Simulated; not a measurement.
# SiNHO (singlet): one geometry, many settings at a displaced geometry (v2), part 2 of 2

Gaussian basis; the settings change from run to run. The steps go on from the part before.

### 6 BCCD(T) on UHF/cc-pVDZ

The input, in.yaml:

```yaml
crystal:
  periodic: [false, false, false]
  atoms:
    - {symbol: O, position_ang: [0.081103, 0.010059, 1.656356]}
    - {symbol: N, position_ang: [-0.083771, 0.088335, 0.501985]}
    - {symbol: Si, position_ang: [-0.007150, -0.098669, -1.153879]}
    - {symbol: H, position_ang: [0.075958, 1.362122, -1.115722]}
basis:
  gaussian: {orbitals: cc-pVDZ}
magnetization: {spin_polarized: true, initial_magnetization: 0}
correlation: {method: bccd_t, electrons: valence}
accuracy: high
```

Started as:

```
$ dft run in.yaml --threads 1 --pin off --events-out ev --progress --plain --max-ram 2393MiB
```

What it wrote:

```text
Functional definition: HF
  name "HF"
  cite "Fock, Z. Phys. 61, 126 (1930) doi:10.1007/BF01340294"
  parent pbe
  exchange = exact_x
  correlation = 0
1068 factors; integrals over basis functions are off by at most 3.6e-9 eV
mean field evaluation 1: about -11390.9784 eV, gradient 1.6e1 eV
mean field evaluation 2: about -11391.0585 eV, gradient 1.6e1 eV
mean field evaluation 4: about -11392.7567 eV, gradient 2.9e0 eV
mean field evaluation 8: about -11393.0150 eV, gradient 2.6e-1 eV
mean field evaluation 16: about -11393.0167 eV, gradient 2.8e-8 eV
mean field evaluation 32: about -11393.3080 eV, gradient 2.0e-4 eV
mean field evaluation 64: about -11393.0425 eV, gradient 1.1e-1 eV
mean field evaluation 96: about -11393.0167 eV, gradient 1.3e-6 eV
mean field evaluation 128: about -11393.3050 eV, gradient 1.8e-1 eV
mean field evaluation 160: about -11392.9732 eV, gradient 5.8e-2 eV
mean field evaluation 192: about -11392.9733 eV, gradient 1.0e-1 eV
mean field evaluation 224: about -11390.4828 eV, gradient 5.5e0 eV
mean field evaluation 256: about -11392.0192 eV, gradient 2.3e0 eV
mean field evaluation 288: about -11392.9731 eV, gradient 5.6e-2 eV
mean field evaluation 320: about -11389.6866 eV, gradient 8.1e0 eV
mean field evaluation 352: about -11389.3978 eV, gradient 1.3e-1 eV
mean field evaluation 384: about -11392.9829 eV, gradient 2.0e-1 eV
mean field evaluation 416: about -11392.1512 eV, gradient 2.8e0 eV
mean field -11393.30799731 eV, -418.6963462398 hartree, gradient 2.8e-8 eV, S^2 0.890239; 11 other end points of the search recorded, 0 dependent functions left out
determinant -11393.30799731 eV, -418.6963462398 hartree, with singles and doubles -11405.45909431 eV, -419.1428908182 hartree
determinant -11392.97306464 eV, -418.6840376910 hartree, with singles and doubles -11404.55632617 eV, -419.1097147007 hartree
7 core orbitals not correlated: weight in the atoms' cores, before any rotation towards them, 1.000 or more for the frozen orbitals, at most 0.000 for the correlated occupied ones
reference -11393.30799731 eV, -418.6963462398 hartree; 8, 8 occupied and 36, 36 virtual orbitals, 1068 factors
second order -11.18722264 eV of doubles, -0.00000000 eV of singles
cycle   1  -12.10152495 eV  change    5.0e-2 eV  update   6.3e-2
cycle   2  -12.21227711 eV  change   -1.1e-1 eV  update   2.6e-2
cycle   3  -12.21369755 eV  change   -1.4e-3 eV  update   2.4e-2
cycle   4  -12.22582784 eV  change   -1.2e-2 eV  update   2.0e-2
cycle   5  -12.31515214 eV  change   -8.9e-2 eV  update   1.7e-2
cycle   6  -12.32975973 eV  change   -1.5e-2 eV  update   1.4e-2
cycle   7  -12.25611106 eV  change    7.4e-2 eV  update   1.1e-2
cycle   8  -12.32700452 eV  change   -7.1e-2 eV  update   5.7e-3
cycle   9  -12.27815650 eV  change    4.9e-2 eV  update   5.9e-3
cycle  10  -12.26137057 eV  change    1.7e-2 eV  update   2.6e-3
cycle  11  -12.26215592 eV  change   -7.9e-4 eV  update   1.7e-3
cycle  12  -12.27323037 eV  change   -1.1e-2 eV  update   1.3e-3
cycle  13  -12.27521784 eV  change   -2.0e-3 eV  update   6.7e-4
cycle  14  -12.27218923 eV  change    3.0e-3 eV  update   4.5e-4
cycle  15  -12.27240207 eV  change   -2.1e-4 eV  update   2.9e-4
cycle  16  -12.27402971 eV  change   -1.6e-3 eV  update   1.7e-4
cycle  17  -12.27336953 eV  change    6.6e-4 eV  update   1.0e-4
cycle  18  -12.27328757 eV  change    8.2e-5 eV  update   6.6e-5
cycle  19  -12.27332397 eV  change   -3.6e-5 eV  update   5.4e-5
cycle  20  -12.27337084 eV  change   -4.7e-5 eV  update   4.3e-5
cycle  21  -12.27334731 eV  change    2.4e-5 eV  update   2.9e-5
cycle  22  -12.27335200 eV  change   -4.7e-6 eV  update   2.2e-5
cycle  23  -12.27333931 eV  change    1.3e-5 eV  update   1.4e-5
cycle  24  -12.27332355 eV  change    1.6e-5 eV  update   9.5e-6
cycle  25  -12.27332554 eV  change   -2.0e-6 eV  update   6.9e-6
cycle  26  -12.27332424 eV  change    1.3e-6 eV  update   4.9e-6
cycle  27  -12.27332525 eV  change   -1.0e-6 eV  update   3.8e-6
cycle  28  -12.27332810 eV  change   -2.9e-6 eV  update   2.9e-6
cycle  29  -12.27332846 eV  change   -3.5e-7 eV  update   1.9e-6
cycle  30  -12.27332971 eV  change   -1.3e-6 eV  update   1.3e-6
cycle  31  -12.27333036 eV  change   -6.5e-7 eV  update   9.1e-7
cycle  32  -12.27333059 eV  change   -2.3e-7 eV  update   6.7e-7
cycle  33  -12.27333086 eV  change   -2.7e-7 eV  update   4.6e-7
cycle  34  -12.27333055 eV  change    3.2e-7 eV  update   3.2e-7
cycle  35  -12.27333084 eV  change   -2.9e-7 eV  update   2.3e-7
cycle  36  -12.27333064 eV  change    2.0e-7 eV  update   1.8e-7
cycle  37  -12.27333061 eV  change    2.4e-8 eV  update   1.4e-7
cycle  38  -12.27333089 eV  change   -2.7e-7 eV  update   1.1e-7
cycle  39  -12.27333051 eV  change    3.8e-7 eV  update   1.6e-7
cycle  40  -12.27333054 eV  change   -3.1e-8 eV  update   7.9e-8
cycle  41  -12.27333046 eV  change    7.9e-8 eV  update   5.4e-8
cycle  42  -12.27333044 eV  change    2.0e-8 eV  update   4.1e-8
cycle  43  -12.27333045 eV  change   -1.1e-8 eV  update   3.3e-8
cycle  44  -12.27333044 eV  change    6.0e-9 eV  update   2.7e-8
cycle  45  -12.27333045 eV  change   -4.2e-9 eV  update   2.1e-8
cycle  46  -12.27333044 eV  change    6.1e-9 eV  update   1.5e-8
cycle  47  -12.27333043 eV  change    1.1e-8 eV  update   1.1e-8
cycle  48  -12.27333042 eV  change    1.4e-8 eV  update   8.1e-9
cycle  49  -12.27333041 eV  change    3.0e-9 eV  update   5.3e-9
cycle  50  -12.27333041 eV  change    7.9e-9 eV  update   3.2e-9
cycle  51  -12.27333041 eV  change   -1.8e-9 eV  update   2.3e-9
cycle  52  -12.27333041 eV  change    1.8e-9 eV  update   1.7e-9
cycle  53  -12.27333041 eV  change   5.6e-10 eV  update   1.3e-9
cycle  54  -12.27333041 eV  change  -9.9e-11 eV  update   1.0e-9
cycle  55  -12.27333041 eV  change   7.5e-10 eV  update  7.0e-10
perturbative correction -0.73722737 eV, -0.0270926061 hartree
Total energy: -11406.31855509 eV, -419.1744754191 hartree
```

Wall time 18 s (1 thread of Arm Neoverse V2, shared host); peak memory 0.28 GiB.

From the report: ⟨S²⟩ of the determinant 0.890 (pure singlet: 0.00); correlation -13.0106 eV; largest double amplitude 0.12. The determinant is far from a pure spin state, so its energy mixes those of several spin states (harmless only where they are near-degenerate, as at dissociation).

### 7 CCSD on UHF/cc-pVDZ

Changes to in.yaml since step 6:

```diff
@@ -8,5 +8,6 @@
 basis:
-  gaussian: {orbitals: cc-pVDZ}
+  gaussian: {orbitals: cc-pVDZ, fitting: {mean_field: def2-universal-jkfit}}
 magnetization: {spin_polarized: true, initial_magnetization: 0}
-correlation: {method: bccd_t, electrons: valence}
+correlation: {method: ccsd, electrons: valence}
 accuracy: high
+scf: {lower_state_search: full}
```

Same command.

What it wrote:

```text
Functional definition: HF
  name "HF"
  cite "Fock, Z. Phys. 61, 126 (1930) doi:10.1007/BF01340294"
  parent pbe
  exchange = exact_x
  correlation = 0
300 factors; integrals over basis functions are off by at most 3.5e-1 eV
mean field evaluation 1: about -11391.0418 eV, gradient 1.6e1 eV
mean field evaluation 2: about -11391.8592 eV, gradient 1.4e1 eV
mean field evaluation 4: about -11392.9157 eV, gradient 1.4e0 eV
mean field evaluation 8: about -11393.0138 eV, gradient 6.2e-3 eV
mean field evaluation 16: about -11393.3047 eV, gradient 4.4e-2 eV
mean field evaluation 32: about -11393.0226 eV, gradient 2.7e-1 eV
mean field evaluation 64: about -11393.0138 eV, gradient 4.2e-8 eV
mean field evaluation 96: about -11304.3356 eV, gradient 1.2e2 eV
mean field evaluation 128: about -11393.0377 eV, gradient 1.0e-1 eV
mean field evaluation 160: about -11392.8518 eV, gradient 4.0e-1 eV
mean field evaluation 192: about -11392.8491 eV, gradient 1.5e0 eV
mean field evaluation 224: about -11388.6082 eV, gradient 1.3e1 eV
mean field evaluation 256: about -11392.3116 eV, gradient 2.3e0 eV
mean field evaluation 288: about -11393.3049 eV, gradient 1.1e-2 eV
mean field evaluation 320: about -11392.3978 eV, gradient 1.9e0 eV
mean field evaluation 352: about -11392.9701 eV, gradient 5.2e-4 eV
mean field evaluation 384: about -11389.3830 eV, gradient 5.2e-1 eV
mean field evaluation 416: about -11391.8836 eV, gradient 3.5e0 eV
mean field evaluation 448: about -11388.2039 eV, gradient 1.8e0 eV
mean field -11393.30492554 eV, -418.6962333542 hartree, gradient 2.1e-8 eV, S^2 0.890062; 20 other end points of the search recorded, 0 dependent functions left out
determinant -11393.30492554 eV, -418.6962333542 hartree, with singles and doubles -11405.45713614 eV, -419.1428188566 hartree
determinant -11392.97008318 eV, -418.6839281244 hartree, with singles and doubles -11404.55435083 eV, -419.1096421085 hartree
determinant -11392.83247046 eV, -418.6788709502 hartree, with singles and doubles -11405.29611742 eV, -419.1369015277 hartree
determinant -11393.30492554 eV, -418.6962333542 hartree, with singles and doubles -11405.60494055 eV, -419.1482505686 hartree
determinant -11392.83247046 eV, -418.6788709502 hartree, with singles and doubles -11405.40703657 eV, -419.1409777313 hartree
determinant -11393.03847377 eV, -418.6864414323 hartree, with singles and doubles -11405.64376451 eV, -419.1496773226 hartree
determinant -11393.01382887 eV, -418.6855357489 hartree, with singles and doubles -11405.66751694 eV, -419.1505502084 hartree
determinant -11390.04287508 eV, -418.5763552109 hartree, with singles and doubles -11401.94725241 eV, -419.0138330088 hartree
7 core orbitals not correlated: weight in the atoms' cores, before any rotation towards them, 1.000 or more for the frozen orbitals, at most 0.000 for the correlated occupied ones
reference -11393.30492554 eV, -418.6962333542 hartree; 8, 8 occupied and 36, 36 virtual orbitals, 300 factors
second order -11.18603561 eV of doubles, -0.00000000 eV of singles
cycle   1  -12.30000945 eV  change    5.6e-6 eV  update   4.3e-6
cycle   2  -12.30001145 eV  change   -2.0e-6 eV  update   3.3e-6
cycle   3  -12.30001283 eV  change   -1.4e-6 eV  update   2.7e-6
cycle   4  -12.30001494 eV  change   -2.1e-6 eV  update   1.6e-6
cycle   5  -12.30001432 eV  change    6.2e-7 eV  update   1.3e-6
cycle   6  -12.30001051 eV  change    3.8e-6 eV  update   1.1e-6
cycle   7  -12.30000768 eV  change    2.8e-6 eV  update   6.1e-7
cycle   8  -12.30000662 eV  change    1.1e-6 eV  update   3.6e-7
cycle   9  -12.30000628 eV  change    3.4e-7 eV  update   2.6e-7
cycle  10  -12.30000600 eV  change    2.8e-7 eV  update   2.0e-7
cycle  11  -12.30000574 eV  change    2.6e-7 eV  update   1.5e-7
cycle  12  -12.30000559 eV  change    1.6e-7 eV  update   1.1e-7
cycle  13  -12.30000556 eV  change    2.9e-8 eV  update   8.8e-8
cycle  14  -12.30000554 eV  change    1.9e-8 eV  update   1.5e-7
cycle  15  -12.30000558 eV  change   -4.1e-8 eV  update   7.4e-8
cycle  16  -12.30000552 eV  change    6.0e-8 eV  update   5.3e-8
cycle  17  -12.30000549 eV  change    3.2e-8 eV  update   4.1e-8
cycle  18  -12.30000545 eV  change    4.2e-8 eV  update   2.9e-8
cycle  19  -12.30000542 eV  change    2.3e-8 eV  update   1.5e-8
cycle  20  -12.30000542 eV  change    8.1e-9 eV  update   6.9e-9
cycle  21  -12.30000541 eV  change    4.7e-9 eV  update   3.4e-9
cycle  22  -12.30000541 eV  change    3.7e-9 eV  update   1.6e-9
cycle  23  -12.30000541 eV  change   7.3e-10 eV  update  9.6e-10
WARN: the results are in doubt because among natural orbitals full CI differs from the method by -0.105 eV
Total energy: -11405.60493095 eV, -419.1482502156 hartree
In doubt: among natural orbitals full CI differs from the method by -0.105 eV
```

Run time: 11 s. Hardware: 1 thread of Arm Neoverse V2, shared host.

From the report: ⟨S²⟩ of the determinant 0.890 (pure singlet: 0.00); correlation -12.3000 eV; T1 0.101; largest double amplitude 0.09. The determinant is far from a pure spin state, so its energy mixes those of several spin states (harmless only where they are near-degenerate, as at dissociation). The program marks this result as in doubt; its last lines say why.

### 8 All runs side by side

 † marks a result that the program doubts.

```
                 level         correlated  functions  energy (eV)   time
 BCCD on RHF/cc-pVDZ †  outside noble gas         51  -11405.5821  7.5 s
CCSD(T) on UHF/cc-pVDZ  outside noble gas         51  -11406.2586  7.5 s
NEVPT4(SD)(10,7)/6-31G            valence         33  -11398.4213  1.3 s
 BCCD(T) on UHF/6-31G*  outside noble gas         51  -11405.1030   16 s
BCCD(T) on UHF/cc-pVDZ            valence         51  -11406.3186   18 s
 CCSD on UHF/cc-pVDZ †            valence         51  -11405.6049   11 s
```

### 9 Summary of results

The summary covers parts 1 to 2.

| quantity | value |
| --- | --- |
| runs | 6 |
| quickest | NEVPT4(SD)(10,7)/6-31G, 1.3 s |
| slowest | BCCD(T) on UHF/cc-pVDZ, 18 s |

Total energies in different bases, with other cores or another treatment of relativity can't be set against each other. BCCD(T) on UHF/cc-pVDZ took 14 times as long as NEVPT4(SD)(10,7)/6-31G; the jobs differ in more than the method.
